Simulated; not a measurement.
## Data sheet: Si₂Mo (DFT)

Si2Mo:
```
Si2Mo
1.0
   -1.58708     1.58708     3.88865
    1.58708    -1.58708     3.88865
    1.58708     1.58708    -3.88865
Mo Si
1 2
Direct
  0.00000   0.00000   0.00000
  0.33522   0.33522   0.00000
  0.66478   0.66478   0.00000
```

Space group I4/mmm (No. 139), MoSi2 or CaC2 type; conventional cell a = 3.174 Å, b = 3.174 Å, c = 7.777 Å, α = 90.00°, β = 90.00°, γ = 90.00°.

Method: the unnamed program at the LDA level (PAW). Structure relaxed to zero pressure with the same functional. Other levels are named where they apply.

**Cell and energy**

| Property | Value |
|---|---|
| Volume per atom | 13.06 Å³ |
| Density | 6.45 g/cm³ |
| Formation energy from the elements (no fitted shifts) | -0.59 eV/atom |

**Electronic structure**

| Property | Value |
|---|---|
| Electronic character | metallic (no gap) |
| Density of states at the Fermi level | 0.08 states/eV per atom (mean over ±0.08 eV) |

**Mechanics**

| Item | Value |
|---|---|
| Bulk modulus (Birch–Murnaghan fit) | 2240 kbar |
| Pressure derivative B′ | 4.4 |

**Phonons**

| Item | Value |
|---|---|
| Highest zone-centre frequency | 439 cm^-1 |
| Zone-centre stability | no imaginary mode at Γ |

Measured values beside these (the calculation is for a static lattice, so differences also hold thermal and zero-point effects unless the basis says static lattice):

| quantity | measured | LDA | basis and source |
|---|---|---|---|
| a (Å) | 3.205 | 3.174 | temperature not stated; as given in Orest Pavlosiuk, Przemysław Wojciech Swatek, Jian-Ping Wang et al., Physical review. B. (2022), arXiv:2202.05362 |
| c (Å) | 7.845 | 7.777 | temperature not stated; as given in Orest Pavlosiuk, Przemysław Wojciech Swatek, Jian-Ping Wang et al., Physical review. B. (2022), arXiv:2202.05362 |
| ΔH_f (eV/atom) | -0.50 | -0.59 | room temperature; 298 K; as given in Amanda Wang, Ryan Kingsbury, Matthew McDermott et al., Scientific Reports (2021), doi:10.1038/s41598-021-94550-5 |

Symmetry was held in the LDA relaxation. The run is not spin-polarised. As this level gives no gap, phonon frequencies hold no LO–TO term and depend on the k-mesh and smearing (Fermi–Dirac, 0.1 eV here). The references are the lowest solids computed at this level, not always the standard phases. Spin–orbit coupling is left out wherever it is not named.

Potentials: the later of the program's two PAW sets.
